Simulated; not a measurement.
For anthracene C14H10, LDA (plane waves, PAW) gives:

- equilibrium volume per atom: 8.63 Å³/atom
- enthalpy of formation (from graphite and H2 gas; static lattice, no zero-point or thermal term, which can change the sign of so small a value): -0.007 eV/atom

What does PBE0-D3(BJ) (plane waves, PAW) give for the same quantities?


- equilibrium volume per atom: 9.15 Å³/atom (rises by 6.0 %)
- formation enthalpy: -0.001 eV/atom (moves by +0.006 eV/atom)

For comparison: equilibrium volume per atom 9.51 Å³/atom (measured, temperature not stated, no zero-point or thermal correction, from a published cell, pressure not stated; as tabulated in Della Pia et al. (2024), arXiv:2402.13059).

Changes are worked out from the printed values.

Unless a cell is named, each level is at its own relaxed cell.

Caveats: LDA has no dispersion term, unlike PBE0-D3(BJ), though it tends to give short spacings of layers, chains or molecules (LDA); exact exchange on semimetallic graphite, the carbon reference of the formation enthalpy, is sensitive to the k mesh and can open a false gap, which could matter for so small a change (PBE0-D3(BJ)). The program's density-functional and Hartree–Fock values are scalar-relativistic unless marked +SOC, with PAW data made under PBE.
